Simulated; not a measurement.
Task: HgTe (zinc blende, F-43m) is relaxed with DFT-PBE with PAW potentials. What lattice parameters of the conventional cell result?

Result: a = 6.651 Å.

Task: Is it a metal or does it have a gap at this level?

Result: No gap at this level.

Measured, for comparison: a (Å) 6.460 [room temperature; as given in R. J. Cava, Huiwen Ji, M. K. Fuccillo et al., Journal of Materials Chemistry C (2013), arXiv:1302.1059] against 6.651. The calculation is for a static lattice.

Symmetry was held in the PBE relaxation. Spin–orbit coupling is left out wherever it is not named.

Potentials: the later of the program's two PAW sets.
